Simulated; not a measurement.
Input:

Input:
```yaml
crystal:
  lattice:
    - [2.0518230788, 1.1846206069, 9.3124465318]
    - [-2.0518230788, 1.1846206069, 9.3124465318]
    - [0.0, -2.3692412138, 9.3124465318]
  atoms:
    - { symbol: Bi, position: [0.4012671368, 0.4012671368, 0.4012671368] }
    - { symbol: Bi, position: [0.5987328632, 0.5987328632, 0.5987328632] }
    - { symbol: Se, position: [0.0, 0.0, 0.0] }
    - { symbol: Se, position: [0.2094362874, 0.2094362874, 0.2094362874] }
    - { symbol: Se, position: [0.7905637126, 0.7905637126, 0.7905637126] }
kpoints:
  mp_grid: { grid: [12, 12, 12] }
  band_path:
    path:
      - [[0.0, 0.0, 0.0], [0.5, 0.5, 0.5], [0.8225453635, 0.1774546365, 0.5]]  # Γ-T-H_2
      - [[0.5, -0.1774546365, 0.1774546365], [0.5, 0.0, 0.0], [0.0, 0.0, 0.0], [0.3387273182, -0.3387273182, 0.0]]  # H_0-L-Γ-S_0
      - [[0.6612726818, 0.0, 0.3387273182], [0.5, 0.0, 0.5], [0.0, 0.0, 0.0]]  # S_2-F-Γ
    npoints: 16
basis: { xc_grid: 2 }
hamiltonian:
  xc: lda
  pseudopotentials: { paw: { folder: ./paw }, kind: paw }
scf:
  n_extra_bands: 10
  convergence: { dr2_threshold: 0.0000000001 }
  occupations: { method: gaussian, width: 0.05 }
checkpoint: { write: metal.run }
output:
  forces: true
  stress: true
  eigenvalues: true
  cutoff_correction: 700 eV
  dos:
    e_range: [-15.0, 12.0]
    de: 0.05
    nscf_kmesh: { grid: [18, 18, 18] }
    projected: { site_lists: { cell: [Bi, Se] } }
```

Output (shortened):

```
basis.fft_grid_basis auto: the FFT boxes are laid along the combinations [[1, 0, -1], [0, 1, -1], [0, 0, 1]] of the cell's own vectors, 4.104, 4.104 and 9.609 …
Pseudopotential: Bi, paw, valence charge 15
Pseudopotential: Se, paw, valence charge 16
Functional definition: SPW92
Crystal: 5 atoms, lattice volume = 135.811 Å³
Basis set: ecut = 420 eV, 2623 PW (Γ), FFT grids on a1−a3, a2−a3, a3, exchange–correlation on 60×60×144 points (8 copies of the dense FFT grid, shifted against one another)
Bands: 49, of which v1, the nominal top of the filled ones, is band 39 counted from 1 (38 counted from 0)
Symmetry: 12 space group operations
Space group: R-3m (ITA 166), of the structure as read, at distance tolerance 5.1e-5 Å
k-points: 189 of 1728
SCF iter   1: F=—  HF=-40328.035722 eV  |F-HF|=—  |Δ(HF+E_count)|=         —  Δρ=2.90e-2  dr2=5.41e0  ethr=3.10e-3  ⟨swp⟩=8.1  Hψ=39133  notcnv=0  defer=84
preconditioner: auto → Resta (q_TF=auto, 2.487 Å⁻¹)
SCF iter   2: F=—  HF=-40327.421902 eV  |F-HF|=—  |Δ(HF+E_count)|=   6.14e-1  Δρ=1.40e-2  dr2=7.91e-1  ethr=3.10e-3  ⟨swp⟩=2.4  Hψ=12270  notcnv=0  defer=527
SCF iter   3: F=—  HF=-40327.312834 eV  |F-HF|=—  |Δ(HF+E_count)|=   1.09e-1  Δρ=3.26e-3  dr2=1.84e-2  ethr=1.01e-3  ⟨swp⟩=2.2  Hψ=10351  notcnv=0  defer=527
SCF iter   4: F=—  HF=-40327.311982 eV  |F-HF|=—  |Δ(HF+E_count)|=   8.52e-4  Δρ=6.80e-4  dr2=1.25e-3  ethr=2.35e-5  ⟨swp⟩=2.5  Hψ=15019  notcnv=0  defer=527
SCF iter   5: F=—  HF=-40327.311743 eV  |F-HF|=—  |Δ(HF+E_count)|=   2.39e-4  Δρ=2.09e-4  dr2=9.32e-5  ethr=1.60e-6  ⟨swp⟩=2.0  Hψ=16106  notcnv=0  defer=527
SCF iter   6: F=—  HF=-40327.311709 eV  |F-HF|=—  |Δ(HF+E_count)|=   3.41e-5  Δρ=5.61e-5  dr2=4.70e-6  ethr=1.20e-7  ⟨swp⟩=2.0  Hψ=16106  notcnv=0  defer=527
SCF iter   7: F=—  HF=-40327.311706 eV  |F-HF|=—  |Δ(HF+E_count)|=   2.87e-6  Δρ=1.89e-5  dr2=6.00e-7  ethr=6.03e-9  ⟨swp⟩=2.0  Hψ=16587  notcnv=0  defer=527
SCF iter   8: F=—  HF=-40327.311706 eV  |F-HF|=—  |Δ(HF+E_count)|=   1.94e-7  Δρ=3.45e-6  dr2=1.70e-8  ethr=7.70e-10  ⟨swp⟩=3.0  Hψ=16106  notcnv=0  defer=527
SCF iter  11: F=-40327.311706 eV  HF=-40327.311706 eV  |F-HF|=7.28e-12  |Δ(HF+E_count)|=  2.04e-10  Δρ=1.03e-7  dr2=1.92e-11  ethr=1.00e-12  ⟨swp⟩=11.9  Hψ=43247  notcnv=0
SCF 1 converged in 11 iterations: F = -40327.311706 eV  dr2 = 1.92e-11
NSCF: frozen V_eff on 115 k-points
NSCF: frozen V_eff on 580 k-points
SCF converged after 11 iterations
Free energy (F): -40327.311706 eV
Harris-Foulkes:  -40327.311706 eV  (|F-HF|=7.28e-12)
Internal energy: -40327.311675 eV  (E = F + TS)
E sigma→0 (E₀):  -40327.311691 eV
Entropy (-TS):   -0.000031 eV (-0.006 meV/atom)
Estimated correction to a cutoff of 700 eV: -0.003986 eV
Fermi energy:    9.324155 eV
--- Per-component energies (eV) ---
  E_band       = -1336.734756
  E_kinetic    = 840.636971
  E_local      = -10406.969077  (includes V_loc(G=0)·N_el)
  E_nonlocal   = -223.695155
  E_hartree    = 5082.548504
  E_xc         = -558.458774
  E_vxc        = -537.847122  (∫ρ·V_xc dr)
  E_paw        = -26838.841457  (= ΣΔE_a)
  E_vpaw       = -1173.956639  (= ΣTr[D̂ρ^β])
  E_aug_tail   = -0.000665  (compensation charges beyond the density's cutoff)
  E_ewald      = -8229.174459
  E_core_change = 6.642438  (= ΣΔE_core)
  E_smearing   = -0.000031  (= −TS)
  E_closure    = 0.000000  (closes the sum)
  Σ components = -40327.311706   (vs F -40327.311706, Δ=0.00e0)
  [band-id]    e_kinetic+e_local+e_nonlocal+2·e_hartree+e_vxc+e_vpaw+e_augmentation_tail = -1336.734679   (vs E_band -1336.734756, Δ=7.78e-5)
--- Forces (eV/Å), atoms counted from 1 ---
  atom   1  Bi     0.00000000     0.00000000    -0.00019454
  atom   2  Bi     0.00000000     0.00000000     0.00019454
  atom   3  Se     0.00000000     0.00000000     0.00000000
  atom   4  Se     0.00000000     0.00000000     0.00035401
  atom   5  Se     0.00000000     0.00000000    -0.00035401
  max |Σ_I F_I| component: 0.0 eV/Å
--- Stress (GPa, compression-positive) ---
        0.001969       0.000000       0.000000
        0.000000       0.001969       0.000000
        0.000000       0.000000      -0.002609
  P = ⅓ Tr σ = 0.0004 GPa (0.004 kbar)
--- Band table (eV; the first three rows and the last of 189) ---
  k-point 0: bands = ["-38.4074", "-38.4074", "-38.4060", "-38.4060", "-38.4041", "-38.4041", "-38.4041", "-38.4041", "-38.4037", "-38.4033", "-38.3062", "-38.2992", "-38.2992", "-38.2710", "-38.2710", "-13.7814", "-13.7814", "-13.7787", "-13.7787", …
  k-point 1: bands = ["-38.4074", "-38.4074", "-38.4060", "-38.4059", "-38.4042", "-38.4042", "-38.4041", "-38.4041", "-38.4037", "-38.4033", "-38.3062", "-38.2992", "-38.2992", "-38.2710", "-38.2710", "-13.7827", "-13.7797", "-13.7796", "-13.7769", …
  k-point 2: bands = ["-38.4074", "-38.4073", "-38.4060", "-38.4059", "-38.4043", "-38.4043", "-38.4040", "-38.4040", "-38.4036", "-38.4032", "-38.3062", "-38.2992", "-38.2992", "-38.2710", "-38.2710", "-13.7867", "-13.7830", "-13.7752", "-13.7726", …
  k-point 188: bands = ["-38.4074", "-38.4074", "-38.4060", "-38.4060", "-38.4042", "-38.4042", "-38.4041", "-38.4041", "-38.4037", "-38.4033", "-38.3062", "-38.2992", "-38.2992", "-38.2710", "-38.2710", "-13.7814", "-13.7814", "-13.7787", "-13.7787", …
```

Cost: about 5 core-minutes (a rough figure) on shared cores.

The LDA relaxation kept the symmetry of its start. A crystal of weakly bound layers computed without a dispersion correction: the cell and the soft elastic constants depend strongly on that. The measured gap is 0.30 eV (temperature not stated; as given in Sudong Park, Byungki Ryu, Journal of the Korean Physical Society (2016), arXiv:1610.06451), which this level misses. Spin–orbit coupling is left out wherever it is not named.

Potentials: the earlier of the program's two PAW sets. The files were generated under PBE; for other functionals the program regenerates the frozen cores, and for LDA and PBEsol the local potential too.

The program is a plane-wave DFT code.
